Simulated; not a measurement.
**NH₃ (singlet): correlated methods under varied settings at a displaced geometry (v2)**

What do other methods and options give for NH₃ (singlet) at this geometry, and how long do they take?

The runs use an electronic-structure code, Gaussian basis; the settings change from run to run.

14 further runs of the same task are left out: 4 that didn't finish, 10 set aside as unsound or not needed. Runs told in other sessions of the task aren't counted.

## Step 1: The system

The geometry is a PBE0/def2-TZVP stationary point (not a proven minimum) with its atoms shifted at random (size 0.100 Å).

4 atoms, charge 0, spin multiplicity 1.

Atoms are counted from 1 here; the program's logs count them from 0.

Bond lengths: N1–H2 0.867 Å, N1–H3 1.040 Å, N1–H4 1.088 Å. Angles: H2–N1–H3 107.9°, H2–N1–H4 103.8°, H3–N1–H4 104.9°.

## Step 2: CASSCF(2,7)/def2-SVP

File in.yaml:

```yaml
crystal:
  periodic: [false, false, false]
  atoms:
    - {symbol: N, position_ang: [0.015632, 0.005551, -0.068847]}
    - {symbol: H, position_ang: [0.788945, 0.026949, 0.323159]}
    - {symbol: H, position_ang: [-0.555568, 0.789782, 0.306751]}
    - {symbol: H, position_ang: [-0.450604, -0.893873, 0.326814]}
basis:
  gaussian: {orbitals: def2-SVP}
correlation: {active_space: {window: {electrons: 2, orbitals: 7}}}
output: {forces: true}
```

The run is started by

```bash
$ dft run in.yaml --threads 1 --pin off --events-out ev --progress --plain --max-ram 2393MiB
```

Log:

```text
Functional definition: HF
  name "HF"
  cite "Fock, Z. Phys. 61, 126 (1930) doi:10.1007/BF01340294"
  parent pbe
  exchange = exact_x
  correlation = 0
297 factors; integrals over basis functions are off by at most 1.1e-3 eV
mean field evaluation 1: about -1525.3678 eV, gradient 2.8e1 eV
mean field evaluation 2: about -1525.3677 eV, gradient 2.8e1 eV
mean field evaluation 4: about -1527.0559 eV, gradient 1.6e0 eV
mean field evaluation 8: about -1527.0663 eV, gradient 9.4e-3 eV
mean field -1527.06633612 eV, -56.1186527698 hartree, gradient 1.3e-6 eV, S^2 0.000000; 0 other end points of the search recorded, 0 dependent functions left out
reference -1527.06633612 eV, -56.1186527698 hartree; 5, 5 occupied and 24, 24 virtual orbitals, 297 factors
state -1527.91607586 eV, -56.1498801291 hartree
the calculation of the forces begins
Total energy: -1527.91607586 eV, -56.1498801291 hartree
Atom 0 at     0.015632     0.005551    -0.068847 Å, force   -11.466488    -1.346708    -3.277096 eV/Å
Atom 1 at     0.788945     0.026949     0.323159 Å, force     9.774023     0.513273     4.803657 eV/Å
Atom 2 at    -0.555568     0.789782     0.306751 Å, force     0.856324    -1.146224    -0.547531 eV/Å
Atom 3 at    -0.450604    -0.893873     0.326814 Å, force     0.836141     1.979658    -0.979029 eV/Å
Dipole moment:    -0.025777     0.007364     0.377139 e Å
```

It took 1.8 s on 1 thread of Arm Neoverse N1, shared host.

From the report: 49 determinants; active occupations 1.97, 0.02, 0.00, 0.00, 0.00, 0.00, 0.00.

## Step 3: NEVPT2(2,8)/cc-pVDZ

in.yaml: that of step 2 with these lines changed.

```diff
@@ -8,4 +8,3 @@
 basis:
-  gaussian: {orbitals: def2-SVP}
-correlation: {active_space: {window: {electrons: 2, orbitals: 7}}}
-output: {forces: true}
+  gaussian: {orbitals: cc-pVDZ, point_charges: [{charge: 1.00, position_ang: [5.311, -0.459, 0.041]}]}
+correlation: {method: sc_nevpt2, electrons: valence, active_space: {window: {electrons: 2, orbitals: 8}}}
```

Launched as before.

Log (excerpt; [...] marks lines left out):

```text
Functional definition: HF
  name "HF"
  cite "Fock, Z. Phys. 61, 126 (1930) doi:10.1007/BF01340294"
  parent pbe
[...]
264 factors; integrals over basis functions are off by at most 1.2e-3 eV
[...]
mean field -1528.34394196 eV, -56.1656039184 hartree, gradient 5.5e-6 eV, S^2 0.000000; 0 other end points of the search recorded, 0 dependent functions left out
reference -1528.34394196 eV, -56.1656039184 hartree; 5, 5 occupied and 24, 24 virtual orbitals, 264 factors
state -1529.19595078 eV, -56.1969146648 hartree
state -1529.19595078 eV, -56.1969146648 hartree; corrected -1533.09965554 eV, -56.3403731687 hartree
state -1528.97402294 eV, -56.1887589673 hartree
state -1528.97402294 eV, -56.1887589673 hartree; corrected -1532.83951470 eV, -56.3308131693 hartree
state -1529.19595078 eV, -56.1969146648 hartree; corrected -1533.09965554 eV, -56.3403731687 hartree
Total energy: -1533.09965554 eV, -56.3403731687 hartree
```

Wall time 3 s (1 thread of Arm Neoverse N1, shared host).

From the report: 64 determinants; active occupations 1.97, 0.02, 0.00, 0.00, 0.00, 0.00, 0.00, 0.00.

## Step 4: CCSDT(Q)/B/def2-mTZVP

File in.yaml:

```yaml
crystal:
  periodic: [false, false, false]
  atoms:
    - {symbol: N, position_ang: [0.015632, 0.005551, -0.068847]}
    - {symbol: H, position_ang: [0.788945, 0.026949, 0.323159]}
    - {symbol: H, position_ang: [-0.555568, 0.789782, 0.306751]}
    - {symbol: H, position_ang: [-0.450604, -0.893873, 0.326814]}
basis:
  gaussian: {orbitals: def2-mTZVP, point_charges: [{charge: -0.50, position_ang: [3.405, 0.860, 0.696]}]}
magnetization: {spin_polarized: true, initial_magnetization: 0}
hamiltonian: {xc: {name: r2SCAN}}
correlation: {method: ccsdt_q_b, electrons: outside_noble_gas}
```

Launched as before.

Log (excerpt; [...] marks lines left out):

```text
Functional definition: r2SCAN
  name "r2SCAN"
  cite "Furness, Kaplan, Ning, Perdew & Sun, J. Phys. Chem. Lett. 11, 8208 (2020) doi:10.1021/acs.jpclett.0c02405"
  cite "Furness, Kaplan, Ning, Perdew & Sun, J. Phys. Chem. Lett. 11, 9248 (2020) doi:10.1021/acs.jpclett.0c03077"
  parent r2scan
[...]
451 factors; integrals over basis functions are off by at most 1.9e-7 eV
[...]
mean field -1537.68292561 eV, -56.5088052374 hartree, gradient 7.4e-7 eV, S^2 0.000000; 0 other end points of the search recorded, 0 dependent functions left out
1 core orbitals not correlated: weight in the atoms' cores, before any rotation towards them, 1.000 or more for the frozen orbitals, at most 0.000 for the correlated occupied ones
reference -1528.69608611 eV, -56.1785449772 hartree; 4, 4 occupied and 23, 23 virtual orbitals, 451 factors
second order -5.02571822 eV of doubles, -0.09035066 eV of singles
cycle   1  -5.23635032 eV  change   -1.2e-1 eV  update   4.8e-2
[...]
cycle  12  -5.51534408 eV  change   -2.8e-7 eV  update   3.1e-7
perturbative correction -0.00744199 eV, -0.0002734881 hartree
Total energy: -1534.21887218 eV, -56.3815036216 hartree
```

Wall time 7.5 s (1 thread of Arm Neoverse N1, shared host).

From the report: ⟨S²⟩ of the determinant 0.000 (pure singlet: 0.00); correlation -5.5228 eV; T1 0.005; largest double amplitude 0.05. The orbitals are Kohn-Sham ones, so correlation energy and T1 don't compare with those on Hartree-Fock orbitals.

## Step 5: NEVPT2(8,7)/cc-pVDZ

File in.yaml:

```yaml
crystal:
  periodic: [false, false, false]
  atoms:
    - {symbol: N, position_ang: [0.015632, 0.005551, -0.068847]}
    - {symbol: H, position_ang: [0.788945, 0.026949, 0.323159]}
    - {symbol: H, position_ang: [-0.555568, 0.789782, 0.306751]}
    - {symbol: H, position_ang: [-0.450604, -0.893873, 0.326814]}
basis:
  gaussian: {orbitals: cc-pVDZ}
correlation: {method: sc_nevpt2, electrons: outside_noble_gas, active_space: {window: {electrons: 8, orbitals: 7}}}
output: {forces: true}
```

The command is unchanged.

Log (excerpt; [...] marks lines left out):

```text
Functional definition: HF
  name "HF"
  cite "Fock, Z. Phys. 61, 126 (1930) doi:10.1007/BF01340294"
  parent pbe
[...]
264 factors; integrals over basis functions are off by at most 1.2e-3 eV
[...]
mean field -1528.34358329 eV, -56.1655907372 hartree, gradient 5.5e-6 eV, S^2 0.000000; 0 other end points of the search recorded, 0 dependent functions left out
reference -1528.34358329 eV, -56.1655907372 hartree; 5, 5 occupied and 24, 24 virtual orbitals, 264 factors
state -1530.34369269 eV, -56.2390934023 hartree
state -1530.34369269 eV, -56.2390934023 hartree; corrected -1533.18659445 eV, -56.3435681149 hartree
state -1530.32152274 eV, -56.2382786715 hartree
state -1530.32152274 eV, -56.2382786715 hartree; corrected -1533.23172452 eV, -56.3452266142 hartree
state -1530.32152274 eV, -56.2382786715 hartree; corrected -1533.23172452 eV, -56.3452266142 hartree
[...]
WARN: the results are in doubt because another end's mean lies 0.022 eV lower, and its corrected mean 0.045 eV higher
Total energy: -1533.23172452 eV, -56.3452266142 hartree
Atom 0 at     0.015632     0.005551    -0.068847 Å, force   -11.630870    -1.848643    -4.657415 eV/Å
Atom 1 at     0.788945     0.026949     0.323159 Å, force    10.538153     0.530292     5.424137 eV/Å
Atom 2 at    -0.555568     0.789782     0.306751 Å, force     0.360886    -0.522719    -0.039016 eV/Å
Atom 3 at    -0.450604    -0.893873     0.326814 Å, force     0.731832     1.841070    -0.727706 eV/Å
Dipole moment:    -0.023114    -0.003438     0.342105 e Å
In doubt: another end's mean lies 0.022 eV lower, and its corrected mean 0.045 eV higher
```

Wall time 9 s (1 thread of Arm Neoverse N1, shared host).

From the report: 1,225 determinants; active occupations 2.00, 1.99, 1.98, 1.97, 0.03, 0.02, 0.01. Mind the lines of doubt at the end of the log.

## Step 6: CCSDT on UHF/def2-mTZVP

in.yaml: that of step 5 with these lines changed.

```diff
@@ -8,4 +8,5 @@
 basis:
-  gaussian: {orbitals: cc-pVDZ}
-correlation: {method: sc_nevpt2, electrons: outside_noble_gas, active_space: {window: {electrons: 8, orbitals: 7}}}
+  gaussian: {orbitals: def2-mTZVP}
+magnetization: {spin_polarized: true, initial_magnetization: 0}
+correlation: {method: ccsdt, electrons: valence, diis_vectors: 1}
 output: {forces: true}
```

Same command.

Log (excerpt; [...] marks lines left out):

```text
Functional definition: HF
  name "HF"
  cite "Fock, Z. Phys. 61, 126 (1930) doi:10.1007/BF01340294"
  parent pbe
[...]
451 factors; integrals over basis functions are off by at most 1.9e-7 eV
[...]
mean field -1528.71201126 eV, -56.1791302156 hartree, gradient 7.7e-7 eV, S^2 0.000000; 0 other end points of the search recorded, 0 dependent functions left out
1 core orbitals not correlated: weight in the atoms' cores, before any rotation towards them, 1.000 or more for the frozen orbitals, at most 0.000 for the correlated occupied ones
reference -1528.71201126 eV, -56.1791302156 hartree; 4, 4 occupied and 23, 23 virtual orbitals, 451 factors
second order -4.91050970 eV of doubles, -0.00000000 eV of singles
cycle   1  -5.14043743 eV  change   -2.3e-1 eV  update   4.8e-2
[...]
cycle  18  -5.41563616 eV  change   -2.6e-7 eV  update   7.4e-7
[...]
Total energy: -1534.12764742 eV, -56.3781511736 hartree
Atom 0 at     0.015632     0.005551    -0.068847 Å, force   -11.141886    -1.806536    -3.397424 eV/Å
Atom 1 at     0.788945     0.026949     0.323159 Å, force     9.901701     0.532791     4.766980 eV/Å
Atom 2 at    -0.555568     0.789782     0.306751 Å, force     0.467627    -0.624969    -0.361385 eV/Å
Atom 3 at    -0.450604    -0.893873     0.326814 Å, force     0.772557     1.898714    -1.008171 eV/Å
Dipole moment:    -0.025855    -0.005846     0.408919 e Å
```

It took 18 s on 1 thread of Arm Neoverse N1, shared host; peak memory 0.25 GiB.

From the report: ⟨S²⟩ of the determinant 0.000 (pure singlet: 0.00); correlation -5.4156 eV; T1 0.007; largest double amplitude 0.05.

## Step 7: The runs in one table

Where basis and cores are those of an earlier RCCSDTQ/cc-pVDZ run (-1533.9473 eV), and the records show the same count of frozen orbitals and kind of state, the miss against it is given; a blank cell means that this couldn't be shown. † marks a result that the program doubts.

| level | correlated | functions | energy (eV) | from RCCSDTQ (meV) | time |
| --- | --- | --- | --- | --- | --- |
| CASSCF(2,7)/def2-SVP |  | 29 | -1527.9161 |  | 1.8 s |
| NEVPT2(2,8)/cc-pVDZ (beside a point charge) | valence | 29 | -1533.0997 |  | 3 s |
| CCSDT(Q)/B/def2-mTZVP (beside a point charge, on r2SCAN orbitals) | outside noble gas | 28 | -1534.2189 |  | 7.5 s |
| NEVPT2(8,7)/cc-pVDZ † | outside noble gas | 29 | -1533.2317 | 715.6 | 9 s |
| CCSDT on UHF/def2-mTZVP | valence | 28 | -1534.1276 |  | 18 s |

## Step 8: Outcome

| quantity | value |
| --- | --- |
| runs | 5 |
| quickest | CASSCF(2,7)/def2-SVP, 1.8 s |
| slowest | CCSDT on UHF/def2-mTZVP, 18 s |

Total energies in different bases, with other cores or another treatment of relativity can't be set against each other. CCSDT on UHF/def2-mTZVP took 10 times as long as CASSCF(2,7)/def2-SVP; the jobs differ in more than the method.
